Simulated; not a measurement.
# CHPSi+ (doublet): correlated methods under varied settings, part 2 of 2

Gaussian basis; the settings change from run to run.

### 5 CCSD(T) on ROHF/cc-pVDZ

The input, in.yaml:

```yaml
crystal:
  periodic: [false, false, false]
  atoms:
    - {symbol: P, position_ang: [0.000000, -0.091809, 1.559477]}
    - {symbol: C, position_ang: [0.000000, 0.095184, -0.068348]}
    - {symbol: Si, position_ang: [0.000000, 0.014412, -1.761754]}
    - {symbol: H, position_ang: [0.000000, 1.285451, 1.982014]}
basis:
  gaussian: {orbitals: cc-pVDZ}
total_charge: 1
magnetization: {spin_polarized: false, initial_magnetization: 1}
correlation: {method: ccsd_t, electrons: valence}
```

On the command line:

```bash
$ dft run in.yaml --threads 1 --pin off --events-out ev --progress --plain --max-ram 2393MiB
```

Standard output, shortened:

```text
Functional definition: HF
  name "HF"
  cite "Fock, Z. Phys. 61, 126 (1930) doi:10.1007/BF01340294"
  parent pbe
[...]
553 factors; integrals over basis functions are off by at most 1.4e-3 eV
[...]
mean field -18170.03661174 eV, -667.7365293882 hartree, gradient 3.1e-6 eV, S^2 0.750000; 10 other end points of the search recorded, 0 dependent functions left out
[...]
determinant -18170.03661174 eV, -667.7365293882 hartree, with singles and doubles -18178.74143970 eV, -668.0564259154 hartree
determinant -18168.38801801 eV, -667.6759446860 hartree, with singles and doubles -18176.76435055 eV, -667.9837692292 hartree
determinant -18167.96638682 eV, -667.6604500258 hartree, with singles and doubles -18176.97184421 eV, -667.9913944807 hartree
determinant -18167.72558804 eV, -667.6516008339 hartree, with singles and doubles -18176.85726969 eV, -667.9871839446 hartree
11 core orbitals not correlated: weight in the atoms' cores, before any rotation towards them, 1.000 or more for the frozen orbitals, at most 0.000 for the correlated occupied ones
reference -18170.03661174 eV, -667.7365293882 hartree; 7, 6 occupied and 37, 38 virtual orbitals, 553 factors
second order -7.46926584 eV of doubles, -0.05698654 eV of singles
cycle   1  -8.70469473 eV  change    1.3e-4 eV  update   4.3e-3
[...]
cycle  10  -8.71046381 eV  change   -8.3e-6 eV  update   1.4e-5
perturbative correction -0.42874845 eV, -0.0157562149 hartree
Total energy: -18179.17582399 eV, -668.0723892439 hartree
```

It took 10 s on 1 thread of Arm Neoverse V1, shared host.

From the report: correlation -9.1392 eV; T1 0.043; largest double amplitude 0.09.

### 6 CCSD(T) on ROHF/STO-3G

in.yaml: that of step 5 with these lines changed.

```diff
@@ -8,5 +8,6 @@
 basis:
-  gaussian: {orbitals: cc-pVDZ}
+  gaussian: {orbitals: STO-3G}
 total_charge: 1
 magnetization: {spin_polarized: false, initial_magnetization: 1}
-correlation: {method: ccsd_t, electrons: valence}
+correlation: {method: ccsd_t, electrons: outside_noble_gas}
+output: {forces: true}
```

Same command.

Standard output, shortened:

```text
Functional definition: HF
  name "HF"
  cite "Fock, Z. Phys. 61, 126 (1930) doi:10.1007/BF01340294"
  parent pbe
[...]
267 factors; integrals over basis functions are off by at most 2.7e-5 eV
[...]
mean field -17964.76866968 eV, -660.1930716531 hartree, gradient 8.4e-6 eV, S^2 0.750000; 9 other end points of the search recorded, 0 dependent functions left out
[...]
determinant -17964.76866968 eV, -660.1930716531 hartree, with singles and doubles -17969.44060956 eV, -660.3647622772 hartree
determinant -17962.86695688 eV, -660.1231849970 hartree, with singles and doubles -17967.01919952 eV, -660.2757770995 hartree
determinant -17962.71497918 eV, -660.1175999194 hartree, with singles and doubles -17967.57482840 eV, -660.2961960841 hartree
determinant -17961.83963023 eV, -660.0854314387 hartree, with singles and doubles -17967.60965290 eV, -660.2974758609 hartree
11 core orbitals not correlated: weight in the atoms' cores, before any rotation towards them, 1.000 or more for the frozen orbitals, at most 0.000 for the correlated occupied ones
reference -17964.76866968 eV, -660.1930716531 hartree; 7, 6 occupied and 6, 7 virtual orbitals, 267 factors
second order -3.66275030 eV of doubles, -0.03517469 eV of singles
cycle   1  -4.67166657 eV  change    2.7e-4 eV  update   4.5e-3
[...]
cycle  14  -4.67901686 eV  change   -4.7e-7 eV  update   4.9e-7
perturbative correction -0.18649531 eV, -0.0068535762 hartree
[...]
Total energy: -17969.63418184 eV, -660.3718759271 hartree
Atom 0 at     0.000000    -0.091809     1.559477 Å, force    -0.000000    -0.203830     0.834539 eV/Å
Atom 1 at     0.000000     0.095184    -0.068348 Å, force    -0.000000     0.322675     2.005945 eV/Å
Atom 2 at     0.000000     0.014412    -1.761754 Å, force    -0.000000    -0.116565    -2.673344 eV/Å
Atom 3 at     0.000000     1.285451     1.982014 Å, force    -0.000000    -0.002279    -0.167140 eV/Å
Dipole moment:    -0.000000     0.111662    -0.317909 e Å
```

Run time: 2 s. Hardware: 1 thread of Arm Neoverse V1, shared host.

From the report: correlation -4.8655 eV; T1 0.050; largest double amplitude 0.12.

### 7 BCCD on UHF/cc-pVDZ

in.yaml: that of step 6 with these lines changed.

```diff
@@ -8,6 +8,5 @@
 basis:
-  gaussian: {orbitals: STO-3G}
+  gaussian: {orbitals: cc-pVDZ}
 total_charge: 1
-magnetization: {spin_polarized: false, initial_magnetization: 1}
-correlation: {method: ccsd_t, electrons: outside_noble_gas}
-output: {forces: true}
+magnetization: {spin_polarized: true, initial_magnetization: 1}
+correlation: {method: bccd, electrons: outside_noble_gas}
```

Launched as before.

Standard output, shortened:

```text
Functional definition: HF
  name "HF"
  cite "Fock, Z. Phys. 61, 126 (1930) doi:10.1007/BF01340294"
  parent pbe
[...]
553 factors; integrals over basis functions are off by at most 1.4e-3 eV
[...]
mean field -18170.22176652 eV, -667.7433337009 hartree, gradient 1.5e-6 eV, S^2 1.005069; 18 other end points of the search recorded, 0 dependent functions left out
determinant -18170.22176652 eV, -667.7433337009 hartree, with singles and doubles -18178.72445575 eV, -668.0558017668 hartree
determinant -18168.45960581 eV, -667.6785754892 hartree, with singles and doubles -18176.76582779 eV, -667.9838235170 hartree
determinant -18168.05247575 eV, -667.6636137354 hartree, with singles and doubles -18175.87855413 eV, -667.9512168114 hartree
determinant -18167.99368145 eV, -667.6614530847 hartree, with singles and doubles -18175.91166206 eV, -667.9524335053 hartree
determinant -18167.88989896 eV, -667.6576391488 hartree, with singles and doubles -18176.11808599 eV, -667.9600194446 hartree
determinant -18167.86880580 eV, -667.6568639895 hartree, with singles and doubles -18176.76287340 eV, -667.9837149449 hartree
determinant -18167.53329434 eV, -667.6445341705 hartree, with singles and doubles -18175.83710393 eV, -667.9496935445 hartree
determinant -18166.76899204 eV, -667.6164465791 hartree, with singles and doubles -18175.22807831 eV, -667.9273122658 hartree
11 core orbitals not correlated: weight in the atoms' cores, before any rotation towards them, 1.000 or more for the frozen orbitals, at most 0.000 for the correlated occupied ones
reference -18170.22176652 eV, -667.7433337009 hartree; 7, 6 occupied and 37, 38 virtual orbitals, 553 factors
second order -7.13470169 eV of doubles, -0.00000000 eV of singles
cycle   1  -8.48018698 eV  change    2.3e-2 eV  update   3.4e-2
[...]
cycle  14  -8.48970237 eV  change    9.9e-6 eV  update   1.4e-5
Total energy: -18178.71146889 eV, -668.0553245085 hartree
```

It took 15 s on 1 thread of Arm Neoverse V1, shared host.

From the report: ⟨S²⟩ of the determinant 1.005 (pure doublet: 0.75); correlation -8.4897 eV; largest double amplitude 0.09.

### 8 CCSDT on UHF/STO-3G

in.yaml: that of step 7 with these lines changed.

```diff
@@ -8,5 +8,5 @@
 basis:
-  gaussian: {orbitals: cc-pVDZ}
+  gaussian: {orbitals: STO-3G}
 total_charge: 1
 magnetization: {spin_polarized: true, initial_magnetization: 1}
-correlation: {method: bccd, electrons: outside_noble_gas}
+correlation: {method: ccsdt, electrons: valence, diis_vectors: 12}
```

Same command.

Standard output, shortened:

```text
Functional definition: HF
  name "HF"
  cite "Fock, Z. Phys. 61, 126 (1930) doi:10.1007/BF01340294"
  parent pbe
[...]
419 factors; integrals over basis functions are off by at most 2.8e-8 eV
[...]
mean field -17965.19580261 eV, -660.2087684987 hartree, gradient 1.2e-6 eV, S^2 1.246444; 14 other end points of the search recorded, 0 dependent functions left out
determinant -17965.19580261 eV, -660.2087684987 hartree, with singles and doubles -17969.39592261 eV, -660.3631200620 hartree
determinant -17963.45134908 eV, -660.1446610142 hartree, with singles and doubles -17967.56460074 eV, -660.2958202245 hartree
determinant -17962.99360077 eV, -660.1278390741 hartree, with singles and doubles -17967.03847236 eV, -660.2764853632 hartree
determinant -17962.73360364 eV, -660.1182843557 hartree, with singles and doubles -17966.20110705 eV, -660.2457127557 hartree
determinant -17962.60318833 eV, -660.1134916814 hartree, with singles and doubles -17967.32012590 eV, -660.2868359400 hartree
determinant -17962.44512608 eV, -660.1076830008 hartree, with singles and doubles -17966.55436617 eV, -660.2586947888 hartree
11 core orbitals not correlated: weight in the atoms' cores, before any rotation towards them, 1.000 or more for the frozen orbitals, at most 0.000 for the correlated occupied ones
reference -17965.19580261 eV, -660.2087684987 hartree; 7, 6 occupied and 6, 7 virtual orbitals, 419 factors
second order -2.81596638 eV of doubles, -0.00000000 eV of singles
cycle   1  -3.30046872 eV  change   -4.8e-1 eV  update   1.3e-1
[...]
cycle  27  -4.45849483 eV  change    5.5e-7 eV  update   7.8e-7
Total energy: -17969.65429744 eV, -660.3726151617 hartree
```

It took 6.5 s on 1 thread of Arm Neoverse V1, shared host.

From the report: ⟨S²⟩ of the determinant 1.246 (pure doublet: 0.75); correlation -4.4585 eV; T1 0.084; largest double amplitude 0.15.

### 9 BCCD(T) on ROHF/6-31G

in.yaml: that of step 8 with these lines changed.

```diff
@@ -8,5 +8,5 @@
 basis:
-  gaussian: {orbitals: STO-3G}
+  gaussian: {orbitals: 6-31G}
 total_charge: 1
-magnetization: {spin_polarized: true, initial_magnetization: 1}
-correlation: {method: ccsdt, electrons: valence, diis_vectors: 12}
+magnetization: {spin_polarized: false, initial_magnetization: 1}
+correlation: {method: bccd_t, electrons: outside_noble_gas, diis_vectors: 4}
```

Same command.

Standard output, shortened:

```text
Functional definition: HF
  name "HF"
  cite "Fock, Z. Phys. 61, 126 (1930) doi:10.1007/BF01340294"
  parent pbe
[...]
439 factors; integrals over basis functions are off by at most 2.5e-4 eV
[...]
mean field -18166.71510185 eV, -667.6144661514 hartree, gradient 4.2e-6 eV, S^2 0.750000; 7 other end points of the search recorded, 0 dependent functions left out
[...]
determinant -18166.71510185 eV, -667.6144661514 hartree, with singles and doubles -18172.16191207 eV, -667.8146327350 hartree
determinant -18164.91159536 eV, -667.5481885100 hartree, with singles and doubles -18169.89718503 eV, -667.7314055512 hartree
determinant -18164.76428183 eV, -667.5427748379 hartree, with singles and doubles -18170.55578370 eV, -667.7556086059 hartree
11 core orbitals not correlated: weight in the atoms' cores, before any rotation towards them, 1.000 or more for the frozen orbitals, at most 0.000 for the correlated occupied ones
reference -18166.71510185 eV, -667.6144661514 hartree; 7, 6 occupied and 19, 20 virtual orbitals, 439 factors
second order -4.48191009 eV of doubles, -0.03282110 eV of singles
cycle   1  -5.41061116 eV  change    3.6e-2 eV  update   2.4e-2
[...]
cycle  16  -5.41769232 eV  change    2.2e-6 eV  update   8.5e-6
perturbative correction -0.28019029 eV, -0.0102968031 hartree
Total energy: -18172.41298446 eV, -667.8238594751 hartree
```

Wall time 3.4 s (1 thread of Arm Neoverse V1, shared host).

From the report: correlation -5.6979 eV; largest double amplitude 0.10.

### 10 MP2 on ROHF/6-31G*

in.yaml: that of step 9 with these lines changed.

```diff
@@ -8,5 +8,6 @@
 basis:
-  gaussian: {orbitals: 6-31G}
+  gaussian: {orbitals: "6-31G*"}
 total_charge: 1
 magnetization: {spin_polarized: false, initial_magnetization: 1}
-correlation: {method: bccd_t, electrons: outside_noble_gas, diis_vectors: 4}
+correlation: {method: mp2, electrons: outside_noble_gas}
+scf: {lower_state_search: full}
```

The command is unchanged.

Standard output, shortened:

```text
Functional definition: HF
  name "HF"
  cite "Fock, Z. Phys. 61, 126 (1930) doi:10.1007/BF01340294"
  parent pbe
[...]
510 factors; integrals over basis functions are off by at most 9.4e-4 eV
[...]
mean field -18169.05116813 eV, -667.7003150037 hartree, gradient 1.4e-6 eV, S^2 0.750000; 11 other end points of the search recorded, 0 dependent functions left out
[...]
11 core orbitals not correlated: weight in the atoms' cores, before any rotation towards them, 1.000 or more for the frozen orbitals, at most 0.000 for the correlated occupied ones
reference -18169.05116813 eV, -667.7003150037 hartree; 7, 6 occupied and 37, 38 virtual orbitals, 510 factors
second order -7.12004132 eV of doubles, -0.05322654 eV of singles
Total energy: -18176.22443599 eV, -667.9639277353 hartree
```

Run time: 4 s. Hardware: 1 thread of Arm Neoverse V1, shared host.

### 11 The runs in one table

Where basis and cores are those of an earlier RCCSDT(Q)/cc-pVDZ run (-18179.2717 eV), and the records show the same count of frozen orbitals and kind of state, the miss against it is given; a blank cell means that this couldn't be shown. † marks a result that the program doubts.

```
                                                  level         correlated  functions  energy (eV)  from RCCSDT(Q) (meV)   time
                                     MP2 on ROHF/STO-3G  outside noble gas         24  -17968.4666                        1.1 s
MRCISD+Q(relaxed)(3,4)/6-31G (mean of several states) †  outside noble gas         37  -18170.9249                          9 s
                                  BCCD on ROHF/def2-SVP  outside noble gas         55  -18172.2526                         16 s
                                CCSD(T) on ROHF/cc-pVDZ            valence         55  -18179.1758                  95.9   10 s
                                 CCSD(T) on ROHF/STO-3G  outside noble gas         24  -17969.6342                          2 s
                                    BCCD on UHF/cc-pVDZ  outside noble gas         55  -18178.7115                 560.2   15 s
                                    CCSDT on UHF/STO-3G            valence         24  -17969.6543                        6.5 s
                                  BCCD(T) on ROHF/6-31G  outside noble gas         37  -18172.4130                        3.4 s
                                     MP2 on ROHF/6-31G*  outside noble gas         55  -18176.2244                          4 s
```

### 12 Results

What follows sums up all 2 parts.

| quantity | value |
| --- | --- |
| runs | 9 |
| quickest | MP2 on ROHF/STO-3G, 1.1 s |
| slowest | BCCD on ROHF/def2-SVP, 16 s |

What this shows: Total energies in different bases, with other cores or another treatment of relativity can't be set against each other. BCCD on ROHF/def2-SVP took 15 times as long as MP2 on ROHF/STO-3G; the jobs differ in more than the method. Among the correlated runs with a miss given, it spans +96 to +560 meV.
